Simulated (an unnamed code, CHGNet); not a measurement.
## Rock-salt MgSe: properties by level of theory

Reference values: lattice constant a 5.46 Å (measured, room temperature, no zero-point or thermal correction; as tabulated in Lucero et al. (2012), arXiv:1111.4515); formation enthalpy -1.52 eV/atom (measured, 298 K, not corrected to a static lattice; as tabulated in Zhang et al. (2018), doi:10.1038/s41524-018-0065-z).

| level (code) | lattice parameter a (Å) | formation enthalpy (eV/atom) |
|---|---|---|
| CHGNet-r²SCAN (CHGNet) | 5.463 | -1.472 |
| PBEsol (unnamed code) | 5.450 | -1.263 |
| r²SCAN (unnamed code) | ? | -1.462 |
| r²SCAN-D4 (unnamed code) | 5.451 | -1.493 |
| r²SCAN+rVV10 (unnamed code) | 5.454 | -1.473 |
| HSE06 (unnamed code) | 5.465 | -1.402 |

Complete the blanks.


- r²SCAN (unnamed code), lattice parameter a (Å): 5.472

Differences from the reference values (errors of the level alone only where the reference is corrected to a static lattice):

| level | lattice constant a (%) | formation enthalpy (eV/atom) |
|---|---|---|
| CHGNet-r²SCAN | +0.05 | +0.048 |
| PBEsol | -0.18 | +0.257 |
| r²SCAN | +0.22 | +0.058 |
| r²SCAN-D4 | -0.16 | +0.027 |
| r²SCAN+rVV10 | -0.11 | +0.047 |
| HSE06 | +0.09 | +0.118 |

Nearest: lattice constant a, not ranked (reference at room or unstated temperature); formation enthalpy, not ranked (one source).

Machine-learned potentials (CHGNet-r²SCAN) are trained on DFT data, which may include these solids.

Caveats: MgSe is an insulator, but its formation enthalpy also rests on metallic Mg, where hybrids (HSE06) are sensitive to the k mesh and can open a false gap. The r²SCAN-D4 formation enthalpy comes with a warning that a distance in one of the relaxed cells behind it lies near a switch of the dispersion term, which can move that cell; the relaxation of MgSe itself gave no such warning. The unnamed code's density-functional and Hartree–Fock values are scalar-relativistic unless marked +SOC, with PAW data made under PBE.

Differences are worked out from the printed values.

Computed values are for the static lattice.
